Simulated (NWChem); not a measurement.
# N2O (nitrous oxide) at B3LYP/6-31G(d) (spherical functions)

Aim: the response to a field of N2O (nitrous oxide). 

The results are computed with NWChem 7.3.0.

3 further runs of the same task are left out: 3 set aside as unsound or not needed.

**Experimental background.**

NIST CCCBDB quotes, for the gas: dipole moment 0.17 D; mean polarisability 20.23 bohr³.

How close the calculation comes is told below.

## 1. The structure to begin with

N2O: 3 atoms, total charge 0, spin state singlet. SMILES: `N#[N+][O-]`. The coordinates come from a PBE0-D4/def2-TZVP relaxation.

Bond lengths: N1–N2 1.118 Å, N2–O3 1.174 Å. Angles: N1–N2–O3 180.0°.

## 2. The response to a field at B3LYP/6-31G(d) (spherical functions)

input.nw

```
start input
title "N2O"
memory total 2200 mb

geometry units angstrom noautosym nocenter noautoz
 N       -0.511700       1.001300      -0.167900
 N       -0.008400       0.016500      -0.002800
 O        0.520100      -1.017800       0.170700
end

basis spherical bse
 * library 6-31G*
end

dft
 xc b3lyp
 grid fine
 convergence energy 1e-10
 iterations 100
 mulliken
 noprint "final vectors analysis"
end

property
 response 1 0
end

task dft property
```

Launch:

```sh
$ nwchem input.nw > input.out
```

Standard output:

```text
[...]
          Wavefunction type:  closed shell.
          No. of atoms     :     3
          No. of electrons :    22
[...]
          Charge           :     0
          Spin multiplicity:     1
[...]
          AO basis - number of functions:    42
[...]
              XC Information
              --------------
                         B3LYP Method XC Potential
                     Hartree-Fock (Exact) Exchange  0.200
                        Slater Exchange Functional  0.800 local
                    Becke 1988 Exchange Functional  0.720 non-local
              Lee-Yang-Parr Correlation Functional  0.810
                  VWN I RPA Correlation Functional  0.190 local
[...]
 d= 0,ls=0.0,diis     1   -184.5423759113 -2.46D+02  2.67D-02  1.13D+00     0.3
[...]
 d= 0,ls=0.0,diis    12   -184.6550162165 -6.79D-12  2.14D-08  2.27D-12     2.1
         Total DFT energy =     -184.655016216462
      One electron energy =     -372.045319849744
           Coulomb energy =      148.348288907071
    Exchange-Corr. energy =      -22.305851447342
 Nuclear repulsion energy =       61.347866173554
[...]
      Total Density - Mulliken Population Analysis
     ---------------------------------------------
    Atom       Charge   Shell Charges
 -----------   ------   -------------------------------------------------------
    1 N    7     7.11   2.00  0.86  2.26  0.91  1.01  0.06
    2 N    7     6.46   2.00  0.83  2.47  0.38  0.65  0.13
    3 O    8     8.43   2.00  0.94  2.84  1.03  1.59  0.05
[...]
 Anisotropic =      19.8450168
[...]
```

Run time: 6.3 s. Hardware: 1 thread of Intel Xeon Platinum 8488C (Sapphire Rapids), shared host; peak memory 0.11 GiB.

## 3. Results

Level: B3LYP/6-31G* (spherical functions).

```
                  quantity          value
              total energy  -184.65502 Eh
             dipole moment         0.04 D
mean static polarisability     13.9 bohr³
```

In words: Experiment gives 0.17 D for the dipole moment (NIST CCCBDB), so the computed value is 0.13 D (77 %) too low. Experiment gives 20.2 bohr³ for the mean polarisability (NIST CCCBDB), so the computed value is 6.3 bohr³ (31 %) too low.
